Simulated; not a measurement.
Property card for MgSe

MgSe:
```
CELL_PARAMETERS angstrom
      0.00000     2.75420     2.75420
      2.75420     0.00000     2.75420
      2.75420     2.75420     0.00000
ATOMIC_POSITIONS crystal
  Se 0.00000 0.00000 0.00000
  Mg 0.50000 0.50000 0.50000
```

Space group Fm-3m (No. 225), rock salt; conventional cell a = b = c = 5.508 Å, α = β = γ = 90.00°.

Method: plane-wave PAW PBE. The cell and atoms are relaxed at this level. Other levels are named where they apply.

**Cell and energy**

| Property | Value |
|---|---|
| Volume per atom | 20.89 Å³ |
| Density | 4.10 g/cm³ |
| Formation energy from the elements (no fitted shifts) | -1.24 eV/atom |

**Electronic structure**

| Quantity | Value |
|---|---|
| Band gap | 1.77 eV (indirect) |
| Valence-band maximum | at Γ |
| Conduction-band minimum | at X (3 equivalent valleys) |
| Smallest direct gap on the standard path | 2.40 eV |
| Electron effective mass | 0.24, 0.24, 0.48 mₑ (principal values) |
| Electron effective mass with spin–orbit coupling | 0.24, 0.24, 0.48 mₑ (principal values) |
| Hole effective mass, band 1 of 3 at the edge | 0.82 along [100], 19 along [110], 2.3 along [111] (mₑ) |
| Hole effective mass, band 2 of 3 at the edge | 0.82 along [100], 0.82 along [110], 2.3 along [111] (mₑ) |
| Hole effective mass, band 3 of 3 at the edge | 0.16 along [100], 0.13 along [110], 0.13 along [111] (mₑ) |
| Hole effective mass with spin–orbit coupling, band 1 of 2 at the edge | 0.79 along [100], 1.6 along [110], 2.2 along [111] (mₑ) |
| Hole effective mass with spin–orbit coupling, band 2 of 2 at the edge | 0.20 along [100], 0.18 along [110], 0.18 along [111] (mₑ) |
| HSE06 gap on the PBE cell | 2.62 eV |
| Gap with spin–orbit coupling | 1.63 eV |

**Mechanics**

| Item | Result |
|---|---|
| Bulk modulus (Birch–Murnaghan fit) | 60.6 GPa |
| Pressure derivative B′ | 4.1 |
| Elastic constants (relaxed ions, GPa) | C11 = 114, C12 = 33.9, C44 = 42.4 |
| Mechanical stability | stable (all eigenvalues of C positive) |
| Hill bulk and shear moduli | 60.6 and 41.4 GPa |
| Young's modulus | 101 GPa |
| Poisson's ratio | 0.22 |
| Debye temperature from the elastic constants | 380 K |

**Dielectric response**

| Quantity | Value |
|---|---|
| Electronic dielectric constant ε∞ (DFPT) | 6.62 |
| Static dielectric constant ε0 (ions relaxed, cell fixed) | 19.8 |
| Born charges (a third of the trace) | Se -2.48, Mg +2.48 e |

**Phonons**

| Property | Result |
|---|---|
| Highest zone-centre frequency (without LO–TO term) | 21.4 meV |
| Zone-centre stability | no imaginary mode at Γ |
| Dynamical stability on the path | stable (no imaginary branch) |
| Zero-point energy | 29.3 meV/atom |
| Vibrational entropy at 300 K | 34.4 J/(K·mol of atoms) |

**Charges**

| Item | Result |
|---|---|
| Bader charges | Se -1.64, Mg +1.64 e |

Measured values beside these (the calculation is for a static lattice, so differences also hold thermal and zero-point effects unless the basis says static lattice):

```tsv
quantity	measured	PBE	basis and source
a (Å)	5.460	5.508	room temperature; as given in M J Lucero, T M Henderson, G E Scuseria, Journal of Physics Condensed Matter (2012), arXiv:1111.4515
ΔH_f (eV/atom)	-1.52	-1.24	room temperature; 298 K; as given in Yubo Zhang, Daniil A. Kitchaev, Julia Yang et al., npj Computational Materials (2018), doi:10.1038/s41524-018-0065-z
```

The PBE relaxation kept the symmetry of its start. The references are the lowest solids computed at this level, not always the standard phases. Scalar-relativistic: spin–orbit coupling is off unless named, which matters more the heavier the elements.

Potentials: the later of the program's two PAW sets.
